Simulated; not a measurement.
Problem. Se (trigonal Se type, P3_121) is relaxed with the unnamed program at the r²SCAN+D4 level (PAW). What lattice parameters of the conventional cell result?

Solution. a = 4.360 Å, c = 5.013 Å.

Problem. Give the free coordinates with the occupied sites.

Solution. In one choice of origin and axes:

| atom | site | symmetry | x | y | z |
|---|---|---|---|---|---|
| Se | 3b | .2. | 0.7756 | 0.7756 | 0.5000 |

Problem. Is it a metal or does it have a gap at this level?

Solution. A gap of 1.17 eV, indirect.

Measured, for comparison: gap (eV) 1.95 [optical gap; temperature not stated; as given in Hadeel Moustafa, Jiban Kangsabanik, Fabian Bertoldo et al., Physical Review Materials (2024), arXiv:2306.05092] against 1.17 (no spin–orbit coupling). The calculation is for a static lattice.

Symmetry was held in the r²SCAN+D4 relaxation. Spin–orbit coupling is left out wherever it is not named.

Potentials: the earlier of the program's two PAW sets. The files were generated under PBE; for other functionals the program regenerates the frozen cores, and for LDA and PBEsol the local potential too.
